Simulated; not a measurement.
# AlCCl (triplet): one geometry, many settings at a displaced geometry (v1)

Aim: run AlCCl (triplet) at one geometry under a spread of methods and options, and see what each costs and gives.

Program: an electronic-structure code, Gaussian basis. Level of theory: the settings change from run to run. These are calculated values, not measurements.

20 further runs of the same task are left out: 8 that didn't finish, 12 set aside as unsound or not needed.

## 1. The geometry

The geometry is a PBE0/def2-TZVP stationary point (not a proven minimum) with its atoms shifted at random (size 0.040 Å).

3 atoms, charge 0, spin multiplicity 3.

Atoms are counted from 1 here; the program's logs count them from 0.

Bond lengths: Al1–C2 1.956 Å, C2–Cl3 1.690 Å. Angles: Al1–C2–Cl3 177.0°.

## 2. MP2 on ROHF/cc-pVDZ

Contents of in.yaml:

```yaml
crystal:
  periodic: [false, false, false]
  atoms:
    - {symbol: Al, position_ang: [-0.015433, -0.009008, 1.866857]}
    - {symbol: C, position_ang: [-0.016266, -0.025151, -0.089417]}
    - {symbol: Cl, position_ang: [0.031698, 0.034159, -1.777440]}
basis:
  gaussian: {orbitals: cc-pVDZ}
magnetization: {spin_polarized: false, initial_magnetization: 2}
hamiltonian: {pseudopotentials: {relativity: none}}
correlation: {method: mp2, electrons: outside_noble_gas}
accuracy: high
scf: {lower_state_search: off}
```

The run is started by

```console
> dft run in.yaml --threads 1 --pin off --events-out ev --progress --plain --max-ram 2393MiB
```

What it wrote:

```text
Functional definition: HF
  name "HF"
  cite "Fock, Z. Phys. 61, 126 (1930) doi:10.1007/BF01340294"
  parent pbe
  exchange = exact_x
  correlation = 0
these checks for a lower state are left out or cut short: stability, starts, cluster_reference, orbital_swaps, neighbouring_geometries, increment
1013 factors; integrals over basis functions are off by at most 3.7e-9 eV
mean field evaluation 1: about -20113.3447 eV, gradient 9.4e0 eV
mean field evaluation 2: about -20113.3491 eV, gradient 9.4e0 eV
mean field evaluation 4: about -20114.3660 eV, gradient 1.7e0 eV
mean field evaluation 8: about -20114.4038 eV, gradient 3.7e-4 eV
mean field -20114.40375401 eV, -739.1907039272 hartree, gradient 2.8e-8 eV, S^2 2.000000; 0 other end points of the search recorded, 0 dependent functions left out
11 core orbitals not correlated: weight in the atoms' cores, before any rotation towards them, 1.000 or more for the frozen orbitals, at most 0.000 for the correlated occupied ones
reference -20114.40375401 eV, -739.1907039272 hartree; 8, 6 occupied and 31, 33 virtual orbitals, 1013 factors
second order -7.29658497 eV of doubles, -0.12769424 eV of singles
Total energy: -20121.82803322 eV, -739.4635411560 hartree
Checks for a lower state left out: stability, starts, cluster_reference, orbital_swaps, neighbouring_geometries, increment
```

It took 0.87 s on 1 thread of Arm Neoverse V1, shared host.

## 3. CCSD(T) on UHF/cc-pVDZ

Edit in.yaml of step 2 so:

```diff
@@ -8,5 +8,4 @@
   gaussian: {orbitals: cc-pVDZ}
-magnetization: {spin_polarized: false, initial_magnetization: 2}
-hamiltonian: {pseudopotentials: {relativity: none}}
-correlation: {method: mp2, electrons: outside_noble_gas}
+magnetization: {spin_polarized: true, initial_magnetization: 2}
+correlation: {method: ccsd_t, electrons: valence}
 accuracy: high
```

Same command.

What it wrote, shortened:

```text
Functional definition: HF
  name "HF"
  cite "Fock, Z. Phys. 61, 126 (1930) doi:10.1007/BF01340294"
  parent pbe
[...]
1013 factors; integrals over basis functions are off by at most 3.7e-9 eV
[...]
mean field -20114.64946876 eV, -739.1997337777 hartree, gradient 2.7e-8 eV, S^2 2.045912; 0 other end points of the search recorded, 0 dependent functions left out
11 core orbitals not correlated: weight in the atoms' cores, before any rotation towards them, 1.000 or more for the frozen orbitals, at most 0.000 for the correlated occupied ones
reference -20114.64946876 eV, -739.1997337777 hartree; 8, 6 occupied and 31, 33 virtual orbitals, 1013 factors
second order -7.14093874 eV of doubles, -0.00000000 eV of singles
cycle   1  -7.78481285 eV  change   -6.4e-1 eV  update   9.5e-2
[...]
cycle  30  -8.20303446 eV  change  -6.2e-10 eV  update   1.2e-9
perturbative correction -0.25896083 eV, -0.0095166350 hartree
Total energy: -20123.11146405 eV, -739.5107063689 hartree
Checks for a lower state left out: stability, starts, cluster_reference, orbital_swaps, neighbouring_geometries, increment
```

Run time: 3.6 s. Hardware: 1 thread of Arm Neoverse V1, shared host.

From the report: ⟨S²⟩ of the determinant 2.046 (pure triplet: 2.00); correlation -8.4620 eV; T1 0.028; largest double amplitude 0.09.

## 4. MP2 on ROHF/cc-pVDZ

Contents of in.yaml:

```yaml
crystal:
  periodic: [false, false, false]
  atoms:
    - {symbol: Al, position_ang: [-0.015433, -0.009008, 1.866857]}
    - {symbol: C, position_ang: [-0.016266, -0.025151, -0.089417]}
    - {symbol: Cl, position_ang: [0.031698, 0.034159, -1.777440]}
basis:
  gaussian: {orbitals: cc-pVDZ}
magnetization: {spin_polarized: false, initial_magnetization: 2}
correlation: {method: mp2, electrons: outside_noble_gas}
accuracy: high
output: {forces: true}
```

Launched as before.

What it wrote, shortened:

```text
Functional definition: HF
  name "HF"
  cite "Fock, Z. Phys. 61, 126 (1930) doi:10.1007/BF01340294"
  parent pbe
[...]
1013 factors; integrals over basis functions are off by at most 3.7e-9 eV
[...]
mean field -20114.40375401 eV, -739.1907039272 hartree, gradient 2.8e-8 eV, S^2 2.000000; 6 other end points of the search recorded, 0 dependent functions left out
[...]
11 core orbitals not correlated: weight in the atoms' cores, before any rotation towards them, 1.000 or more for the frozen orbitals, at most 0.000 for the correlated occupied ones
reference -20114.40375401 eV, -739.1907039272 hartree; 8, 6 occupied and 31, 33 virtual orbitals, 1013 factors
second order -7.29658497 eV of doubles, -0.12769424 eV of singles
[...]
Total energy: -20121.82803322 eV, -739.4635411560 hartree
Atom 0 at    -0.015433    -0.009008     1.866857 Å, force    -0.006678    -0.007851     0.288372 eV/Å
Atom 1 at    -0.016266    -0.025151    -0.089417 Å, force     0.027218     0.035362    -0.733911 eV/Å
Atom 2 at     0.031698     0.034159    -1.777440 Å, force    -0.020541    -0.027511     0.445538 eV/Å
Dipole moment:     0.004184     0.006352     0.007574 e Å
```

It took 5.5 s on 1 thread of Arm Neoverse V1, shared host.

## 5. BCCD(T) on ROHF/6-31G

Edit in.yaml of step 4 so:

```diff
@@ -7,6 +7,5 @@
 basis:
-  gaussian: {orbitals: cc-pVDZ}
+  gaussian: {orbitals: 6-31G}
 magnetization: {spin_polarized: false, initial_magnetization: 2}
-correlation: {method: mp2, electrons: outside_noble_gas}
-accuracy: high
+correlation: {method: bccd_t, electrons: valence}
 output: {forces: true}
```

Same command.

What it wrote, shortened:

```text
Functional definition: HF
  name "HF"
  cite "Fock, Z. Phys. 61, 126 (1930) doi:10.1007/BF01340294"
  parent pbe
[...]
408 factors; integrals over basis functions are off by at most 1.0e-4 eV
[...]
mean field -20112.03105265 eV, -739.1035087605 hartree, gradient 2.4e-6 eV, S^2 2.000000; 5 other end points of the search recorded, 0 dependent functions left out
[...]
determinant -20112.03105265 eV, -739.1035087605 hartree, with singles and doubles -20116.22159965 eV, -739.2575085226 hartree
determinant -20109.44246717 eV, -739.0083799987 hartree, with singles and doubles -20114.45589625 eV, -739.1926201191 hartree
determinant -20109.43818078 eV, -739.0082224768 hartree, with singles and doubles -20114.42334083 eV, -739.1914237298 hartree
11 core orbitals not correlated: weight in the atoms' cores, before any rotation towards them, 1.000 or more for the frozen orbitals, at most 0.000 for the correlated occupied ones
reference -20112.03105265 eV, -739.1035087605 hartree; 8, 6 occupied and 16, 18 virtual orbitals, 408 factors
second order -3.25621355 eV of doubles, -0.10724138 eV of singles
cycle   1  -4.16751676 eV  change    2.3e-2 eV  update   1.3e-2
[...]
cycle  14  -4.16011702 eV  change    9.8e-7 eV  update   1.2e-6
perturbative correction -0.14869396 eV, -0.0054644021 hartree
[...]
Total energy: -20116.33986362 eV, -739.2618546432 hartree
Atom 0 at    -0.015433    -0.009008     1.866857 Å, force    -0.002512     0.001263     0.662476 eV/Å
Atom 1 at    -0.016266    -0.025151    -0.089417 Å, force    -0.066953    -0.086293     1.896226 eV/Å
Atom 2 at     0.031698     0.034159    -1.777440 Å, force     0.069466     0.085030    -2.558702 eV/Å
Dipole moment:     0.002565     0.004774     0.120242 e Å
```

Wall time 4.4 s (1 thread of Arm Neoverse V1, shared host).

From the report: correlation -4.3088 eV; largest double amplitude 0.09.

## 6. BCCD(T) on UHF/cc-pVDZ

Contents of in.yaml:

```yaml
crystal:
  periodic: [false, false, false]
  atoms:
    - {symbol: Al, position_ang: [-0.015433, -0.009008, 1.866857]}
    - {symbol: C, position_ang: [-0.016266, -0.025151, -0.089417]}
    - {symbol: Cl, position_ang: [0.031698, 0.034159, -1.777440]}
basis:
  gaussian: {orbitals: cc-pVDZ}
magnetization: {spin_polarized: true, initial_magnetization: 2}
correlation: {method: bccd_t, electrons: outside_noble_gas}
accuracy: high
output: {forces: true}
```

Same command.

What it wrote, shortened:

```text
Functional definition: HF
  name "HF"
  cite "Fock, Z. Phys. 61, 126 (1930) doi:10.1007/BF01340294"
  parent pbe
[...]
1013 factors; integrals over basis functions are off by at most 3.7e-9 eV
[...]
mean field -20114.64946876 eV, -739.1997337777 hartree, gradient 2.7e-8 eV, S^2 2.045912; 13 other end points of the search recorded, 0 dependent functions left out
determinant -20114.64946876 eV, -739.1997337777 hartree, with singles and doubles -20122.85107417 eV, -739.5011372175 hartree
determinant -20112.32141406 eV, -739.1141793455 hartree, with singles and doubles -20120.74115591 eV, -739.4235991514 hartree
determinant -20112.32112494 eV, -739.1141687205 hartree, with singles and doubles -20120.72315473 eV, -739.4229376205 hartree
determinant -20111.99194322 eV, -739.1020715156 hartree, with singles and doubles -20120.84552984 eV, -739.4274348227 hartree
[...]
11 core orbitals not correlated: weight in the atoms' cores, before any rotation towards them, 1.000 or more for the frozen orbitals, at most 0.000 for the correlated occupied ones
reference -20114.64946876 eV, -739.1997337777 hartree; 8, 6 occupied and 31, 33 virtual orbitals, 1013 factors
second order -7.14093874 eV of doubles, -0.00000000 eV of singles
cycle   1  -8.18000804 eV  change    2.2e-2 eV  update   1.1e-2
[...]
cycle  26  -8.17728126 eV  change  -6.9e-11 eV  update   1.1e-9
perturbative correction -0.29134586 eV, -0.0107067628 hartree
[...]
Total energy: -20123.11809588 eV, -739.5109500841 hartree
Atom 0 at    -0.015433    -0.009008     1.866857 Å, force    -0.002505    -0.001137     0.345849 eV/Å
Atom 1 at    -0.016266    -0.025151    -0.089417 Å, force     0.006141     0.006456    -0.365635 eV/Å
Atom 2 at     0.031698     0.034159    -1.777440 Å, force    -0.003636    -0.005320     0.019785 eV/Å
Dipole moment:     0.004063     0.005982    -0.017120 e Å
```

Run time: 27 s. Hardware: 1 thread of Arm Neoverse V1, shared host; peak memory 0.34 GiB.

From the report: ⟨S²⟩ of the determinant 2.046 (pure triplet: 2.00); correlation -8.4686 eV; largest double amplitude 0.09.

## 7. All runs side by side


```
                 level         correlated  functions  energy (eV)  from UCCSDT(Q) (meV)    time
   MP2 on ROHF/cc-pVDZ  outside noble gas         50  -20121.8280                        0.87 s
CCSD(T) on UHF/cc-pVDZ            valence         50  -20123.1115                  63.5   3.6 s
   MP2 on ROHF/cc-pVDZ  outside noble gas         50  -20121.8280                1346.9   5.5 s
 BCCD(T) on ROHF/6-31G            valence         35  -20116.3399                         4.4 s
BCCD(T) on UHF/cc-pVDZ  outside noble gas         50  -20123.1181                  56.9    27 s
```

## 8. Results

| quantity | value |
| --- | --- |
| runs | 5 |
| quickest | MP2 on ROHF/cc-pVDZ, 0.87 s |
| slowest | BCCD(T) on UHF/cc-pVDZ, 27 s |

**Reading.** Total energies in different bases, with other cores or another treatment of relativity can't be set against each other. BCCD(T) on UHF/cc-pVDZ took 30 times as long as MP2 on ROHF/cc-pVDZ; the jobs differ in more than the method. Among the correlated runs with a miss given, it spans +57 to +1347 meV.
